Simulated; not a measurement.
Be₂C (fluorite or antifluorite type, space group No. 225), LDA (plane waves, PAW), all energies at zero smearing, with the estimated change up to a 700 eV cutoff added, with one set of potentials and settings (totals compare only within such a set). Cell of 3 atoms (2 Be, 1 C): -420.365 eV.

```tsv
element	reference phase	E (eV/atom)
Be	P6_3/mmc, 2 atoms in the cell	-88.2331
C	Fd-3m, 2 atoms in the cell	-242.9979
```

Formation energy per atom, worked out: (-420.365 − 2×(-88.2331) − 1×(-242.9979))/3 = -0.300 eV/atom (-29 kJ per mol of atoms), at 0 K, without zero-point energy or fitted corrections.

Measured, for comparison: ΔH_f (eV/atom) -0.31 [room temperature; 298 K; sources disagree; as given in Amanda Wang, Ryan Kingsbury, Matthew McDermott et al., Scientific Reports (2021), doi:10.1038/s41598-021-94550-5] against -0.30. The calculation is for a static lattice.

Space group Fm-3m (fluorite or antifluorite type). Symmetry was held in the LDA relaxation. The references are the lowest solids computed at this level, not always the standard phases.

Potentials: the earlier of the program's two PAW sets. The files were generated under PBE; for other functionals the program regenerates the frozen cores, and for LDA and PBEsol the local potential too.
